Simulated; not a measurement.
# AlHO (singlet): one geometry, many settings at distance O2–H3 = 0.772 Å

Aim: run AlHO (singlet) at one geometry under a spread of methods and options, and see what each costs and gives.

The runs use an electronic-structure code, Gaussian basis; the settings change from run to run.

29 further runs of the same task are left out: 16 for a known fault of the program, 8 that didn't finish, 5 set aside as unsound or not needed.

### 1 The geometry

The geometry derives from a PBE0/def2-TZVP stationary point (not a proven minimum). One bond is set to the value named and the two fragments are kept rigid.

3 atoms, charge 0, spin multiplicity 1.

Atoms are counted from 1 here; the program's logs count them from 0.

Bond lengths: Al1–O2 1.674 Å, O2–H3 0.772 Å. Angles: Al1–O2–H3 180.0°.

As a file:

```xyz
3

Al    0.0000    0.0000    1.3736
O     0.0000    0.0000   -0.3008
H     0.0000    0.0000   -1.0728
```

### 2 CCSDT on RHF/STO-3G

File in.yaml:

```yaml
crystal:
  periodic: [false, false, false]
  atoms:
    - {symbol: Al, position_ang: [0.000000, 0.000000, 1.373647]}
    - {symbol: O, position_ang: [0.000000, 0.000000, -0.300823]}
    - {symbol: H, position_ang: [0.000000, 0.000000, -1.072823]}
basis:
  gaussian: {orbitals: STO-3G}
magnetization: {spin_polarized: false}
correlation: {method: ccsdt, electrons: outside_noble_gas}
```

Launch:

```console
dft run in.yaml --threads 1 --pin off --events-out ev --progress --plain --max-ram 2393MiB
```

Log:

```text
Functional definition: HF
  name "HF"
  cite "Fock, Z. Phys. 61, 126 (1930) doi:10.1007/BF01340294"
  parent pbe
  exchange = exact_x
  correlation = 0
241 factors; integrals over basis functions are off by at most 4.8e-8 eV
mean field evaluation 1: about -8524.3363 eV, gradient 2.2e1 eV
mean field evaluation 2: about -8524.3656 eV, gradient 2.2e1 eV
mean field evaluation 4: about -8526.0889 eV, gradient 6.9e-1 eV
mean field evaluation 8: about -8526.0902 eV, gradient 2.3e-6 eV
mean field evaluation 16: about -8526.0902 eV, gradient 5.6e-7 eV
mean field -8526.09020351 eV, -313.3280357874 hartree, gradient 5.6e-7 eV, S^2 0.000000; 0 other end points of the search recorded, 0 dependent functions left out
6 core orbitals not correlated: weight in the atoms' cores, before any rotation towards them, 1.000 or more for the frozen orbitals, at most 0.000 for the correlated occupied ones
reference -8526.09020351 eV, -313.3280357874 hartree; 5, 5 occupied and 4, 4 virtual orbitals, 241 factors
second order -1.37672773 eV of doubles, -0.00000000 eV of singles
cycle   1  -1.54593976 eV  change   -1.7e-1 eV  update   9.0e-2
cycle   2  -1.75458349 eV  change   -2.1e-1 eV  update   5.1e-2
cycle   3  -1.86502813 eV  change   -1.1e-1 eV  update   2.8e-2
cycle   4  -1.86829066 eV  change   -3.3e-3 eV  update   5.2e-3
cycle   5  -1.86571678 eV  change    2.6e-3 eV  update   3.5e-3
cycle   6  -1.86714096 eV  change   -1.4e-3 eV  update   7.2e-4
cycle   7  -1.86714449 eV  change   -3.5e-6 eV  update   1.6e-4
cycle   8  -1.86709656 eV  change    4.8e-5 eV  update   3.7e-5
cycle   9  -1.86711587 eV  change   -1.9e-5 eV  update   1.2e-5
cycle  10  -1.86711049 eV  change    5.4e-6 eV  update   4.6e-6
cycle  11  -1.86711099 eV  change   -5.0e-7 eV  update   1.4e-6
cycle  12  -1.86711163 eV  change   -6.4e-7 eV  update   3.1e-7
Total energy: -8527.95731514 eV, -313.3966508744 hartree
```

Run time: 0.18 s. Hardware: 1 thread of Arm Neoverse V2, shared host.

From the report: correlation -1.8671 eV; T1 0.021; largest double amplitude 0.12.

### 3 CCSDT(Q)/B/6-31G*

Changes to in.yaml since step 2:

```diff
@@ -7,4 +7,6 @@
 basis:
-  gaussian: {orbitals: STO-3G}
+  gaussian: {orbitals: "6-31G*"}
 magnetization: {spin_polarized: false}
-correlation: {method: ccsdt, electrons: outside_noble_gas}
+hamiltonian: {xc: {name: r2SCAN}}
+correlation: {method: ccsdt_q_b, electrons: outside_noble_gas}
+scf: {omitted_lower_state_checks: [cluster_reference]}
```

Same command.

Log (excerpt; [...] marks lines left out):

```text
Functional definition: r2SCAN
  name "r2SCAN"
  cite "Furness, Kaplan, Ning, Perdew & Sun, J. Phys. Chem. Lett. 11, 8208 (2020) doi:10.1021/acs.jpclett.0c02405"
  cite "Furness, Kaplan, Ning, Perdew & Sun, J. Phys. Chem. Lett. 11, 9248 (2020) doi:10.1021/acs.jpclett.0c03077"
  parent r2scan
[...]
566 factors; integrals over basis functions are off by at most 8.0e-8 eV
[...]
mean field -8657.06963178 eV, -318.1414409952 hartree, gradient 3.2e-7 eV, S^2 0.000000; 2 other end points of the search recorded, 0 dependent functions left out
6 core orbitals not correlated: weight in the atoms' cores, before any rotation towards them, 1.000 or more for the frozen orbitals, at most 0.000 for the correlated occupied ones
reference -8634.83631246 eV, -317.3243815806 hartree; 5, 5 occupied and 25, 25 virtual orbitals, 566 factors
second order -6.24055656 eV of doubles, -0.15870313 eV of singles
cycle   1  -6.30925897 eV  change    8.5e-2 eV  update   9.9e-2
[...]
cycle  13  -6.74060730 eV  change   -5.7e-7 eV  update   1.0e-6
perturbative correction -0.02089498 eV, -0.0007678764 hartree
Total energy: -8641.59781474 eV, -317.5728622063 hartree
Checks for a lower state left out: cluster_reference
```

Wall time 3.3 s (1 thread of Arm Neoverse V2, shared host).

From the report: correlation -6.7615 eV; T1 0.011; largest double amplitude 0.10. The orbitals are Kohn-Sham ones, so correlation energy and T1 don't compare with those on Hartree-Fock orbitals.

### 4 CCSDT on RHF/6-31G

File in.yaml:

```yaml
crystal:
  periodic: [false, false, false]
  atoms:
    - {symbol: Al, position_ang: [0.000000, 0.000000, 1.373647]}
    - {symbol: O, position_ang: [0.000000, 0.000000, -0.300823]}
    - {symbol: H, position_ang: [0.000000, 0.000000, -1.072823]}
basis:
  gaussian: {orbitals: 6-31G}
magnetization: {spin_polarized: false}
correlation: {method: ccsdt, electrons: all}
output: {forces: true}
```

Launched as before.

Log (excerpt; [...] marks lines left out):

```text
Functional definition: HF
  name "HF"
  cite "Fock, Z. Phys. 61, 126 (1930) doi:10.1007/BF01340294"
  parent pbe
[...]
436 factors; integrals over basis functions are off by at most 8.8e-8 eV
[...]
mean field -8634.52573099 eV, -317.3129679223 hartree, gradient 4.2e-6 eV, S^2 0.000000; 0 other end points of the search recorded, 0 dependent functions left out
reference -8634.52573099 eV, -317.3129679223 hartree; 11, 11 occupied and 13, 13 virtual orbitals, 436 factors
second order -4.03425477 eV of doubles, -0.00000000 eV of singles
cycle   1  -4.12478237 eV  change   -9.1e-2 eV  update   8.7e-2
[...]
cycle  13  -4.43475683 eV  change    3.8e-8 eV  update   8.8e-7
[...]
Total energy: -8638.96048782 eV, -317.4759422298 hartree
Atom 0 at     0.000000     0.000000     1.373647 Å, force     0.000000    -0.000000     0.986650 eV/Å
Atom 1 at     0.000000     0.000000    -0.300823 Å, force     0.000000    -0.000000    19.542776 eV/Å
Atom 2 at     0.000000     0.000000    -1.072823 Å, force    -0.000000    -0.000000   -20.529426 eV/Å
Dipole moment:     0.000000     0.000000    -0.213132 e Å
```

Wall time 6 s (1 thread of Arm Neoverse V2, shared host).

From the report: correlation -4.4348 eV; T1 0.013; largest double amplitude 0.10.

### 5 CCSD(T) on UHF/STO-3G

Changes to in.yaml since step 4:

```diff
@@ -7,5 +7,7 @@
 basis:
-  gaussian: {orbitals: 6-31G}
-magnetization: {spin_polarized: false}
-correlation: {method: ccsdt, electrons: all}
+  gaussian: {orbitals: STO-3G}
+magnetization: {spin_polarized: true, initial_magnetization: 0}
+correlation: {method: ccsd_t, electrons: valence}
+accuracy: high
+scf: {lower_state_search: light}
 output: {forces: true}
```

The command is unchanged.

Log (excerpt; [...] marks lines left out):

```text
Functional definition: HF
  name "HF"
  cite "Fock, Z. Phys. 61, 126 (1930) doi:10.1007/BF01340294"
  parent pbe
[...]
245 factors; integrals over basis functions are off by at most 9.6e-9 eV
[...]
mean field -8526.09020351 eV, -313.3280357875 hartree, gradient 9.2e-8 eV, S^2 0.000000; 0 other end points of the search recorded, 0 dependent functions left out
6 core orbitals not correlated: weight in the atoms' cores, before any rotation towards them, 1.000 or more for the frozen orbitals, at most 0.000 for the correlated occupied ones
reference -8526.09020351 eV, -313.3280357875 hartree; 5, 5 occupied and 4, 4 virtual orbitals, 245 factors
second order -1.37672772 eV of doubles, -0.00000000 eV of singles
cycle   1  -1.54593986 eV  change   -1.7e-1 eV  update   8.3e-2
[...]
cycle  17  -1.76871678 eV  change  -3.3e-10 eV  update  3.8e-10
perturbative correction -0.09926518 eV, -0.0036479279 hartree
[...]
Total energy: -8527.95818547 eV, -313.3966828582 hartree
Atom 0 at     0.000000     0.000000     1.373647 Å, force    -0.000000    -0.000000    -2.477071 eV/Å
Atom 1 at     0.000000     0.000000    -0.300823 Å, force     0.000000    -0.000000    28.550544 eV/Å
Atom 2 at     0.000000     0.000000    -1.072823 Å, force    -0.000000     0.000000   -26.073473 eV/Å
Dipole moment:     0.000000     0.000000    -0.026905 e Å
```

It took 0.24 s on 1 thread of Arm Neoverse V2, shared host.

From the report: ⟨S²⟩ of the determinant 0.000 (pure singlet: 0.00); correlation -1.8680 eV; T1 0.020; largest double amplitude 0.12.

### 6 CCSD(T)/def2-SVP

File in.yaml:

```yaml
crystal:
  periodic: [false, false, false]
  atoms:
    - {symbol: Al, position_ang: [0.000000, 0.000000, 1.373647]}
    - {symbol: O, position_ang: [0.000000, 0.000000, -0.300823]}
    - {symbol: H, position_ang: [0.000000, 0.000000, -1.072823]}
basis:
  gaussian: {orbitals: def2-SVP, fitting: {mean_field: def2-universal-jkfit}}
magnetization: {spin_polarized: true, initial_magnetization: 0}
hamiltonian: {xc: {name: PBE0}}
correlation: {method: ccsd_t, electrons: outside_noble_gas, diis_vectors: 1}
output: {forces: true}
```

Same command.

Log (excerpt; [...] marks lines left out):

```text
Functional definition: PBE0
  name "PBE0"
  cite "Adamo & Barone, J. Chem. Phys. 110, 6158 (1999) doi:10.1063/1.478522"
  cite "Perdew, Burke & Ernzerhof, Phys. Rev. Lett. 77, 3865 (1996) doi:10.1103/PhysRevLett.77.3865"
  parent pbe
[...]
223 factors; integrals over basis functions are off by at most 1.2e-1 eV
[...]
mean field -8650.52861445 eV, -317.9010630421 hartree, gradient 5.4e-6 eV, S^2 0.000000; 0 other end points of the search recorded, 0 dependent functions left out
6 core orbitals not correlated: weight in the atoms' cores, before any rotation towards them, 1.000 or more for the frozen orbitals, at most 0.000 for the correlated occupied ones
reference -8631.69570820 eV, -317.2089665027 hartree; 5, 5 occupied and 26, 26 virtual orbitals, 223 factors
second order -6.45765909 eV of doubles, -0.13278479 eV of singles
cycle   1  -6.54979831 eV  change    3.6e-2 eV  update   8.7e-2
[...]
cycle  17  -6.82082073 eV  change    7.0e-7 eV  update   5.7e-7
perturbative correction -0.15695459 eV, -0.0057679747 hartree
[...]
Total energy: -8638.67348351 eV, -317.4653950159 hartree
Atom 0 at     0.000000     0.000000     1.373647 Å, force    -0.000000    -0.000000     0.273499 eV/Å
Atom 1 at     0.000000     0.000000    -0.300823 Å, force    -0.000000     0.000000    20.142102 eV/Å
Atom 2 at     0.000000     0.000000    -1.072823 Å, force     0.000000    -0.000000   -20.415601 eV/Å
Dipole moment:     0.000000     0.000000    -0.268587 e Å
```

Run time: 2.2 s. Hardware: 1 thread of Arm Neoverse V2, shared host.

From the report: ⟨S²⟩ of the determinant 0.000 (pure singlet: 0.00); correlation -6.9778 eV; T1 0.009; largest double amplitude 0.11. The orbitals are Kohn-Sham ones, so correlation energy and T1 don't compare with those on Hartree-Fock orbitals.

### 7 CCSDT(Q) on UHF/6-31G

File in.yaml:

```yaml
crystal:
  periodic: [false, false, false]
  atoms:
    - {symbol: Al, position_ang: [0.000000, 0.000000, 1.373647]}
    - {symbol: O, position_ang: [0.000000, 0.000000, -0.300823]}
    - {symbol: H, position_ang: [0.000000, 0.000000, -1.072823]}
basis:
  gaussian: {orbitals: 6-31G}
magnetization: {spin_polarized: true, initial_magnetization: 0}
correlation: {method: ccsdt_q, electrons: outside_noble_gas, diis_vectors: 12}
scf: {lower_state_search: off}
output: {forces: true}
```

Same command.

Log (excerpt; [...] marks lines left out):

```text
Functional definition: HF
  name "HF"
  cite "Fock, Z. Phys. 61, 126 (1930) doi:10.1007/BF01340294"
  parent pbe
[...]
436 factors; integrals over basis functions are off by at most 8.8e-8 eV
[...]
mean field -8634.52573099 eV, -317.3129679223 hartree, gradient 3.7e-6 eV, S^2 0.000000; 0 other end points of the search recorded, 0 dependent functions left out
6 core orbitals not correlated: weight in the atoms' cores, before any rotation towards them, 1.000 or more for the frozen orbitals, at most 0.000 for the correlated occupied ones
reference -8634.52573099 eV, -317.3129679223 hartree; 5, 5 occupied and 13, 13 virtual orbitals, 436 factors
second order -3.90972640 eV of doubles, -0.00000000 eV of singles
cycle   1  -4.00919143 eV  change   -9.9e-2 eV  update   8.7e-2
[...]
cycle  14  -4.31697485 eV  change   -1.0e-7 eV  update   2.7e-7
perturbative correction -0.01541355 eV, -0.0005664374 hartree
[...]
Total energy: -8638.85811939 eV, -317.4721802592 hartree
Atom 0 at     0.000000     0.000000     1.373647 Å, force     0.000000    -0.000000     0.980911 eV/Å
Atom 1 at     0.000000     0.000000    -0.300823 Å, force     0.000000     0.000000    19.572524 eV/Å
Atom 2 at     0.000000     0.000000    -1.072823 Å, force    -0.000000     0.000000   -20.553435 eV/Å
Dipole moment:    -0.000000     0.000000    -0.214989 e Å
Checks for a lower state left out: starts, cluster_reference, orbital_swaps, neighbouring_geometries, increment
```

Wall time 9.5 s (1 thread of Arm Neoverse V2, shared host).

From the report: ⟨S²⟩ of the determinant 0.000 (pure singlet: 0.00); correlation -4.3324 eV; T1 0.019; largest double amplitude 0.10.

### 8 CASSCF(4,3)/6-31G

File in.yaml:

```yaml
crystal:
  periodic: [false, false, false]
  atoms:
    - {symbol: Al, position_ang: [0.000000, 0.000000, 1.373647]}
    - {symbol: O, position_ang: [0.000000, 0.000000, -0.300823]}
    - {symbol: H, position_ang: [0.000000, 0.000000, -1.072823]}
basis:
  gaussian: {orbitals: 6-31G}
correlation: {active_space: {window: {electrons: 4, orbitals: 3}, states: [{multiplicity: 1, weights: [0.5, 1, 0.5]}], root: 2}}
accuracy: high
output: {forces: true}
```

Launched as before.

Log (excerpt; [...] marks lines left out):

```text
Functional definition: HF
  name "HF"
  cite "Fock, Z. Phys. 61, 126 (1930) doi:10.1007/BF01340294"
  parent pbe
[...]
463 factors; integrals over basis functions are off by at most 3.5e-9 eV
[...]
mean field -8634.52573104 eV, -317.3129679241 hartree, gradient 8.0e-8 eV, S^2 0.000000; 0 other end points of the search recorded, 0 dependent functions left out
reference -8634.52573104 eV, -317.3129679241 hartree; 11, 11 occupied and 13, 13 virtual orbitals, 463 factors
state -8634.52746487 eV, -317.3130316412 hartree
state -8628.71212151 eV, -317.0993217142 hartree
state -8626.25737762 eV, -317.0091115403 hartree
[...]
Total energy: -8626.25737762 eV, -317.0091115403 hartree
Atom 0 at     0.000000     0.000000     1.373647 Å, force    -0.000000     0.000000     8.167338 eV/Å
Atom 1 at     0.000000     0.000000    -0.300823 Å, force     0.000000    -0.000000    12.666539 eV/Å
Atom 2 at     0.000000     0.000000    -1.072823 Å, force     0.000000     0.000000   -20.833877 eV/Å
Dipole moment:     0.000000     0.000000    -1.295348 e Å
```

It took 0.48 s on 1 thread of Arm Neoverse V2, shared host.

From the report: 9 determinants; active occupations (of the averaged states) 1.75, 1.49, 0.76.

### 9 MP2 on RHF/6-31G

File in.yaml:

```yaml
crystal:
  periodic: [false, false, false]
  atoms:
    - {symbol: Al, position_ang: [0.000000, 0.000000, 1.373647]}
    - {symbol: O, position_ang: [0.000000, 0.000000, -0.300823]}
    - {symbol: H, position_ang: [0.000000, 0.000000, -1.072823]}
basis:
  gaussian: {orbitals: 6-31G}
magnetization: {spin_polarized: false}
correlation: {method: mp2, electrons: all}
```

Launched as before.

Log:

```text
Functional definition: HF
  name "HF"
  cite "Fock, Z. Phys. 61, 126 (1930) doi:10.1007/BF01340294"
  parent pbe
  exchange = exact_x
  correlation = 0
245 factors; integrals over basis functions are off by at most 4.8e-4 eV
mean field evaluation 1: about -8631.5344 eV, gradient 3.9e1 eV
mean field evaluation 2: about -8631.5397 eV, gradient 3.9e1 eV
mean field evaluation 4: about -8634.5112 eV, gradient 1.5e0 eV
mean field evaluation 8: about -8634.5255 eV, gradient 5.9e-4 eV
mean field -8634.52546316 eV, -317.3129580796 hartree, gradient 2.6e-6 eV, S^2 0.000000; 0 other end points of the search recorded, 0 dependent functions left out
reference -8634.52546316 eV, -317.3129580796 hartree; 11, 11 occupied and 13, 13 virtual orbitals, 245 factors
second order -4.03414520 eV of doubles, -0.00000000 eV of singles
Total energy: -8638.55960836 eV, -317.4612101811 hartree
```

Run time: 0.09 s. Hardware: 1 thread of Arm Neoverse V2, shared host.

### 10 CCSD on RHF/6-31G

Changes to in.yaml since step 9:

```diff
@@ -9,2 +9,4 @@
 magnetization: {spin_polarized: false}
-correlation: {method: mp2, electrons: all}
+correlation: {method: ccsd, electrons: all, diis_vectors: 12}
+accuracy: high
+scf: {lower_state_search: light}
```

Launched as before.

Log (excerpt; [...] marks lines left out):

```text
Functional definition: HF
  name "HF"
  cite "Fock, Z. Phys. 61, 126 (1930) doi:10.1007/BF01340294"
  parent pbe
[...]
463 factors; integrals over basis functions are off by at most 3.5e-9 eV
[...]
mean field -8634.52573104 eV, -317.3129679241 hartree, gradient 8.0e-8 eV, S^2 0.000000; 0 other end points of the search recorded, 0 dependent functions left out
reference -8634.52573104 eV, -317.3129679241 hartree; 11, 11 occupied and 13, 13 virtual orbitals, 463 factors
second order -4.03425481 eV of doubles, -0.00000000 eV of singles
cycle   1  -4.12478238 eV  change   -9.1e-2 eV  update   8.3e-2
[...]
cycle  18  -4.36411434 eV  change   1.8e-10 eV  update  5.2e-10
Total energy: -8638.88984538 eV, -317.4733461680 hartree
```

Run time: 0.3 s. Hardware: 1 thread of Arm Neoverse V2, shared host.

From the report: correlation -4.3641 eV; T1 0.013; largest double amplitude 0.10.

### 11 All runs side by side

Where basis and cores are those of an earlier FCI/6-31G run (-8638.8565 eV), and the state is the same kind, the miss against it is given.

```tsv
level	correlated	functions	energy (eV)	from FCI (meV)	time
CCSDT on RHF/STO-3G	outside noble gas	15	-8527.9573		0.18 s
CCSDT(Q)/B/6-31G* (on r2SCAN orbitals)	outside noble gas	36	-8641.5978		3.3 s
CCSDT on RHF/6-31G	all	24	-8638.9605		6 s
CCSD(T) on UHF/STO-3G	valence	15	-8527.9582		0.24 s
CCSD(T)/def2-SVP (on PBE0 orbitals)	outside noble gas	37	-8638.6735		2.2 s
CCSDT(Q) on UHF/6-31G	outside noble gas	24	-8638.8581	-1.6	9.5 s
CASSCF(4,3)/6-31G (excited root 2 of an average)		24	-8626.2574		0.48 s
MP2 on RHF/6-31G	all	24	-8638.5596		0.09 s
CCSD on RHF/6-31G	all	24	-8638.8898		0.3 s
```

### 12 Summary of results

| quantity | value |
| --- | --- |
| runs | 9 |
| quickest | MP2 on RHF/6-31G, 0.09 s |
| slowest | CCSDT(Q) on UHF/6-31G, 9.5 s |

**Reading.** Total energies in different bases, with other cores or another treatment of relativity can't be set against each other. CCSDT(Q) on UHF/6-31G took 106 times as long as MP2 on RHF/6-31G; the jobs differ in more than the method.
